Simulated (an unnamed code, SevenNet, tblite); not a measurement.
# Ladder of methods for the c axis length of chalcopyrite ZnGeP₂

Reference value: 10.74 Å (measured, temperature not stated, no zero-point or thermal correction; as tabulated in Rashkeev et al. (1999), arXiv:cond-mat/9809378).

```tsv
level (code)	value (Å)
GFN1-xTB (tblite)	10.847
SevenNet-0	10.844
LDA (unnamed code)	?
BLYP (unnamed code)	11.053
PBE (unnamed code)	10.844
PBEsol (unnamed code)	10.708
revPBE (unnamed code)	10.911
RPBE (unnamed code)	?
PBE-D3(BJ) (unnamed code)	10.711
PBEsol-D3(BJ) (unnamed code)	?
rVV10 (unnamed code)	?
HSE06 (unnamed code)	10.742
```

Q: Complete the blanks.

A: 
- LDA (unnamed code), value (Å): 10.625
- RPBE (unnamed code), value (Å): 10.937
- PBEsol-D3(BJ) (unnamed code), value (Å): 10.611
- rVV10 (unnamed code), value (Å): 10.897

Differences against the reference: GFN1-xTB +1.00 %, SevenNet-0 +0.97 %, LDA -1.07 %, BLYP +2.91 %, PBE +0.97 %, PBEsol -0.30 %, revPBE +1.59 %, RPBE +1.83 %, PBE-D3(BJ) -0.27 %, PBEsol-D3(BJ) -1.20 %, rVV10 +1.46 %, HSE06 +0.02 %.

The reference's temperature isn't stated, so close values are not ranked against it. Off by more than 1.75 %, or 2.45 % on the side where a correction would as a rule narrow the miss (bounds picked here): BLYP (+2.91 %), RPBE (+1.83 %).

The measured value isn't corrected to a static lattice, so vibrations enter the comparison.  GFN1-xTB: the method was fitted mainly to molecules. GFN1-xTB: the run uses a supercell at the zone centre in place of a k mesh. Cutoffs and k meshes differ between the levels. The unnamed code's density-functional and Hartree–Fock values are scalar-relativistic unless marked +SOC, with PAW data made under PBE.

Machine-learned potentials (SevenNet-0) are trained on DFT data: a solid inside that data is no test of them.

Differences are worked out from the printed values.
